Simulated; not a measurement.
# BSiH3 (triplet): from Hartree-Fock to the top rungs at distance B1–H4 along a hydrogen transfer = 1.194 Å, cc-pVDZ

Aim: climb from Hartree-Fock through coupled cluster and multireference methods for BSiH3 (triplet) at one geometry and basis, and see what each rung misses.

Program: an electronic-structure code, Gaussian basis. Level of theory: cc-pVDZ, core rule «outside noble gas», up to 6 orbitals frozen. These are calculated values, not measurements.

The runs, in order: UHF; CCSD(T) on ROHF; CCSD(T) on UHF; BCCD(T) on ROHF; CISD; CCSDT(Q) on ROHF; CCSDT(Q) on UHF; CASSCF and MRCISD+Q, 4 electrons in 4 orbitals; CASSCF and NEVPT2, 4 electrons in 4 orbitals; CASSCF and NEVPT2, 10 electrons in 11 orbitals.

11 further runs of the same task are left out: 3 for a known fault of the program, 7 that didn't finish, 1 set aside as unsound or not needed.

### 1 The system

The geometry derives from fragments relaxed apart (PBE0/def2-TZVP) and kept rigid, so it is no stationary point. A hydrogen atom is moved between rigid fragments.

5 atoms, charge 0, spin multiplicity 3.

Atoms are counted from 1 here; the program's logs count them from 0.

Bond lengths: B1–H2 1.193 Å, B1–H3 1.193 Å, B1–H4 1.193 Å. Angles: H2–B1–H3 120.0°, H2–B1–H4 120.0°, H3–B1–H4 120.0°.

In the tables R marks a restricted open-shell determinant and U an unrestricted one; 'valence' is the active space of 10 electrons in 11 orbitals; 'pair' is the active space of 4 electrons in 4 orbitals; energies count from the table's Hartree-Fock row.

### 2 UHF

in.yaml

```yaml
crystal:
  periodic: [false, false, false]
  atoms:
    - {symbol: B, position_ang: [-2.293319, 0.000000, 0.000000]}
    - {symbol: H, position_ang: [-2.890052, 1.033571, 0.000000]}
    - {symbol: H, position_ang: [-2.890052, -1.033571, 0.000000]}
    - {symbol: H, position_ang: [-1.099854, 0.000000, 0.000000]}
    - {symbol: Si, position_ang: [1.129681, 0.000000, 0.000000]}
basis:
  gaussian: {orbitals: cc-pVDZ}
magnetization: {spin_polarized: true, initial_magnetization: 2}
hamiltonian: {xc: hf}
output: {orbitals: {seedname: orbitals}}
```

On the command line:

```sh
$ dft run in.yaml --threads 1 --pin off --events-out ev --progress --plain --max-ram 2393MiB
```

The log of the run:

```text
Functional definition: HF
  name "HF"
  cite "Fock, Z. Phys. 61, 126 (1930) doi:10.1007/BF01340294"
  parent pbe
  exchange = exact_x
  correlation = 0
444 factors; integrals over basis functions are off by at most 1.2e-3 eV
mean field evaluation 1: about -8574.5807 eV, gradient 1.2e1 eV
mean field evaluation 2: about -8574.6077 eV, gradient 1.1e1 eV
mean field evaluation 4: about -8577.6064 eV, gradient 3.5e0 eV
mean field evaluation 8: about -8578.0936 eV, gradient 9.3e-2 eV
mean field evaluation 16: about -8576.9245 eV, gradient 5.9e0 eV
mean field evaluation 32: about -8577.5389 eV, gradient 2.4e-1 eV
mean field evaluation 64: about -8573.1534 eV, gradient 1.4e1 eV
mean field evaluation 96: about -8577.8384 eV, gradient 4.2e0 eV
mean field evaluation 128: about -8577.8615 eV, gradient 3.7e0 eV
mean field -8578.09410991 eV, -315.2391440981 hartree, gradient 1.2e-5 eV, S^2 2.017593; 6 other end points of the search recorded, 0 dependent functions left out
reference -8578.09410991 eV, -315.2391440981 hartree; 12, 10 occupied and 35, 37 virtual orbitals, 444 factors
Total energy: -8578.09410991 eV, -315.2391440981 hartree
```

Run time: 1.3 s. Hardware: 1 thread of Arm Neoverse V1, shared host.

From the report: ⟨S²⟩ of the determinant 2.018 (pure triplet: 2.00).

### 3 CCSD(T) on ROHF

in.yaml, as its differences from that of step 2:

```diff
@@ -10,4 +10,3 @@
   gaussian: {orbitals: cc-pVDZ}
-magnetization: {spin_polarized: true, initial_magnetization: 2}
-hamiltonian: {xc: hf}
-output: {orbitals: {seedname: orbitals}}
+magnetization: {spin_polarized: false, initial_magnetization: 2}
+correlation: {method: ccsd_t, electrons: outside_noble_gas}
```

Same command.

The log of the run, cut to the lines that bear on the results:

```text
Functional definition: HF
  name "HF"
  cite "Fock, Z. Phys. 61, 126 (1930) doi:10.1007/BF01340294"
  parent pbe
[...]
444 factors; integrals over basis functions are off by at most 1.2e-3 eV
[...]
mean field -8577.98644825 eV, -315.2351876053 hartree, gradient 3.0e-6 eV, S^2 2.000000; 13 other end points of the search recorded, 0 dependent functions left out
[...]
determinant -8577.98644825 eV, -315.2351876053 hartree, with singles and doubles -8583.08007180 eV, -315.4223748179 hartree
determinant -8577.42050988 eV, -315.2143897536 hartree, with singles and doubles -8582.56719844 eV, -315.4035270697 hartree
determinant -8577.39012884 eV, -315.2132732711 hartree, with singles and doubles -8582.53654353 eV, -315.4024005225 hartree
determinant -8577.98644825 eV, -315.2351876053 hartree, with singles and doubles -8583.07963699 eV, -315.4223588392 hartree
determinant -8577.42050988 eV, -315.2143897536 hartree, with singles and doubles -8582.56686785 eV, -315.4035149208 hartree
determinant -8577.39012884 eV, -315.2132732711 hartree, with singles and doubles -8582.53631990 eV, -315.4023923044 hartree
6 core orbitals not correlated: weight in the atoms' cores, before any rotation towards them, 1.000 or more for the frozen orbitals, at most 0.000 for the correlated occupied ones
reference -8577.98644825 eV, -315.2351876053 hartree; 6, 4 occupied and 35, 37 virtual orbitals, 444 factors
second order -3.87925930 eV of doubles, -0.06207347 eV of singles
cycle   1  -5.09318916 eV  change   -4.2e-7 eV  update   4.7e-6
perturbative correction -0.08829735 eV, -0.0032448676 hartree
Total energy: -8583.16793476 eV, -315.4256037223 hartree
```

Wall time 4.9 s (1 thread of Arm Neoverse V1, shared host).

From the report: correlation -5.1815 eV; T1 0.017; largest double amplitude 0.08.

### 4 CCSD(T) on UHF

in.yaml, as its differences from that of step 3:

```diff
@@ -10,3 +10,3 @@
   gaussian: {orbitals: cc-pVDZ}
-magnetization: {spin_polarized: false, initial_magnetization: 2}
+magnetization: {spin_polarized: true, initial_magnetization: 2}
 correlation: {method: ccsd_t, electrons: outside_noble_gas}
```

The command is unchanged.

The log of the run, cut to the lines that bear on the results:

```text
Functional definition: HF
  name "HF"
  cite "Fock, Z. Phys. 61, 126 (1930) doi:10.1007/BF01340294"
  parent pbe
[...]
444 factors; integrals over basis functions are off by at most 1.2e-3 eV
[...]
mean field -8578.09410991 eV, -315.2391440981 hartree, gradient 2.9e-6 eV, S^2 2.017593; 14 other end points of the search recorded, 0 dependent functions left out
determinant -8578.09410991 eV, -315.2391440981 hartree, with singles and doubles -8583.08309670 eV, -315.4224859809 hartree
determinant -8577.52686285 eV, -315.2182981532 hartree, with singles and doubles -8582.57091239 eV, -315.4036635548 hartree
determinant -8577.49712303 eV, -315.2172052349 hartree, with singles and doubles -8582.54027631 eV, -315.4025376996 hartree
determinant -8574.59772167 eV, -315.1106542003 hartree, with singles and doubles -8579.92846456 eV, -315.3065553883 hartree
determinant -8578.09410991 eV, -315.2391440981 hartree, with singles and doubles -8583.08285172 eV, -315.4224769783 hartree
determinant -8577.52686285 eV, -315.2182981532 hartree, with singles and doubles -8582.57059470 eV, -315.4036518800 hartree
determinant -8577.49712303 eV, -315.2172052349 hartree, with singles and doubles -8582.54008922 eV, -315.4025308241 hartree
6 core orbitals not correlated: weight in the atoms' cores, before any rotation towards them, 1.000 or more for the frozen orbitals, at most 0.000 for the correlated occupied ones
reference -8578.09410991 eV, -315.2391440981 hartree; 6, 4 occupied and 35, 37 virtual orbitals, 444 factors
second order -3.83523708 eV of doubles, -0.00000000 eV of singles
cycle   1  -4.98873607 eV  change    5.7e-6 eV  update   4.7e-6
perturbative correction -0.08574014 eV, -0.0031508919 hartree
Total energy: -8583.16858611 eV, -315.4256276589 hartree
```

Wall time 5.5 s (1 thread of Arm Neoverse V1, shared host).

From the report: ⟨S²⟩ of the determinant 2.018 (pure triplet: 2.00); correlation -5.0745 eV; T1 0.013; largest double amplitude 0.08.

### 5 BCCD(T) on ROHF

in.yaml, as its differences from that of step 4:

```diff
@@ -10,3 +10,3 @@
   gaussian: {orbitals: cc-pVDZ}
-magnetization: {spin_polarized: true, initial_magnetization: 2}
-correlation: {method: ccsd_t, electrons: outside_noble_gas}
+magnetization: {spin_polarized: false, initial_magnetization: 2}
+correlation: {method: bccd_t, electrons: outside_noble_gas}
```

Launched as before.

The log of the run, cut to the lines that bear on the results:

```text
Functional definition: HF
  name "HF"
  cite "Fock, Z. Phys. 61, 126 (1930) doi:10.1007/BF01340294"
  parent pbe
[...]
444 factors; integrals over basis functions are off by at most 1.2e-3 eV
[...]
mean field -8577.98644825 eV, -315.2351876053 hartree, gradient 3.0e-6 eV, S^2 2.000000; 13 other end points of the search recorded, 0 dependent functions left out
[...]
determinant -8577.98644825 eV, -315.2351876053 hartree, with singles and doubles -8583.08007180 eV, -315.4223748179 hartree
determinant -8577.42050988 eV, -315.2143897536 hartree, with singles and doubles -8582.56719844 eV, -315.4035270697 hartree
determinant -8577.39012884 eV, -315.2132732711 hartree, with singles and doubles -8582.53654353 eV, -315.4024005225 hartree
determinant -8577.98644825 eV, -315.2351876053 hartree, with singles and doubles -8583.07963699 eV, -315.4223588392 hartree
determinant -8577.42050988 eV, -315.2143897536 hartree, with singles and doubles -8582.56686785 eV, -315.4035149208 hartree
determinant -8577.39012884 eV, -315.2132732711 hartree, with singles and doubles -8582.53631990 eV, -315.4023923044 hartree
6 core orbitals not correlated: weight in the atoms' cores, before any rotation towards them, 1.000 or more for the frozen orbitals, at most 0.000 for the correlated occupied ones
reference -8577.98644825 eV, -315.2351876053 hartree; 6, 4 occupied and 35, 37 virtual orbitals, 444 factors
second order -3.87925930 eV of doubles, -0.06207347 eV of singles
cycle   1  -5.09442736 eV  change   -1.2e-3 eV  update   1.9e-3
[...]
cycle   8  -5.09252909 eV  change   -2.5e-6 eV  update   7.8e-6
perturbative correction -0.08907113 eV, -0.0032733038 hartree
Total energy: -8583.16804848 eV, -315.4256079013 hartree
```

Wall time 5.5 s (1 thread of Arm Neoverse V1, shared host).

From the report: correlation -5.1816 eV; largest double amplitude 0.08.

### 6 CISD

in.yaml, as its differences from that of step 5:

```diff
@@ -11,2 +11,2 @@
 magnetization: {spin_polarized: false, initial_magnetization: 2}
-correlation: {method: bccd_t, electrons: outside_noble_gas}
+correlation: {active_space: {ras: {orbitals: [4, 2, 35], electrons: 10, max_holes: 2, max_particles: 2}, fixed_orbitals: true}}
```

Launched as before.

The log of the run:

```text
Functional definition: HF
  name "HF"
  cite "Fock, Z. Phys. 61, 126 (1930) doi:10.1007/BF01340294"
  parent pbe
  exchange = exact_x
  correlation = 0
444 factors; integrals over basis functions are off by at most 1.2e-3 eV
mean field evaluation 1: about -8574.5264 eV, gradient 1.4e1 eV
mean field evaluation 2: about -8574.5524 eV, gradient 1.4e1 eV
mean field evaluation 4: about -8577.7406 eV, gradient 4.9e0 eV
mean field evaluation 8: about -8577.9845 eV, gradient 3.0e-1 eV
mean field evaluation 16: about -8577.0925 eV, gradient 4.6e0 eV
mean field evaluation 32: about -8577.3901 eV, gradient 3.6e-5 eV
mean field evaluation 64: about -8577.4204 eV, gradient 3.3e-2 eV
mean field evaluation 96: about -8577.4205 eV, gradient 3.6e-5 eV
mean field -8577.98644825 eV, -315.2351876053 hartree, gradient 3.0e-6 eV, S^2 2.000000; 13 other end points of the search recorded, 0 dependent functions left out
reference -8577.98644825 eV, -315.2351876053 hartree; 12, 10 occupied and 35, 37 virtual orbitals, 444 factors
state -8582.71409419 eV, -315.4089253888 hartree
Total energy: -8582.71409419 eV, -315.4089253888 hartree
```

It took 3.1 s on 1 thread of Arm Neoverse V1, shared host.

From the report: 45,416 determinants.

### 7 CCSDT(Q) on ROHF

in.yaml, as its differences from that of step 6:

```diff
@@ -11,2 +11,2 @@
 magnetization: {spin_polarized: false, initial_magnetization: 2}
-correlation: {active_space: {ras: {orbitals: [4, 2, 35], electrons: 10, max_holes: 2, max_particles: 2}, fixed_orbitals: true}}
+correlation: {method: ccsdt_q, electrons: outside_noble_gas}
```

Launched as before.

The log of the run, cut to the lines that bear on the results:

```text
Functional definition: HF
  name "HF"
  cite "Fock, Z. Phys. 61, 126 (1930) doi:10.1007/BF01340294"
  parent pbe
[...]
872 factors; integrals over basis functions are off by at most 2.4e-7 eV
[...]
mean field -8577.98646148 eV, -315.2351880914 hartree, gradient 3.0e-6 eV, S^2 2.000000; 13 other end points of the search recorded, 0 dependent functions left out
[...]
determinant -8577.98646148 eV, -315.2351880914 hartree, with singles and doubles -8583.08007563 eV, -315.4223749588 hartree
determinant -8577.42052141 eV, -315.2143901774 hartree, with singles and doubles -8582.56720212 eV, -315.4035272050 hartree
determinant -8577.39013893 eV, -315.2132736418 hartree, with singles and doubles -8582.53654562 eV, -315.4024005995 hartree
determinant -8577.98646148 eV, -315.2351880914 hartree, with singles and doubles -8583.07964073 eV, -315.4223589764 hartree
determinant -8577.42052141 eV, -315.2143901774 hartree, with singles and doubles -8582.56687169 eV, -315.4035150619 hartree
determinant -8577.39013893 eV, -315.2132736418 hartree, with singles and doubles -8582.53632216 eV, -315.4023923873 hartree
[...]
6 core orbitals not correlated: weight in the atoms' cores, before any rotation towards them, 1.000 or more for the frozen orbitals, at most 0.000 for the correlated occupied ones
reference -8577.98646148 eV, -315.2351880914 hartree; 6, 4 occupied and 35, 37 virtual orbitals, 872 factors
second order -3.87927966 eV of doubles, -0.06207369 eV of singles
cycle   1  -4.78704588 eV  change   -8.4e-1 eV  update   7.4e-2
[...]
cycle  17  -5.20558069 eV  change    4.3e-7 eV  update   5.0e-7
perturbative correction -0.00300779 eV, -0.0001105341 hartree
Total energy: -8583.19504996 eV, -315.4266001874 hartree
```

Wall time 37 s (1 thread of Arm Neoverse V1, shared host); peak memory 0.51 GiB.

From the report: correlation -5.2086 eV; T1 0.017; largest double amplitude 0.08.

(Part 1 of 2 ends here.)
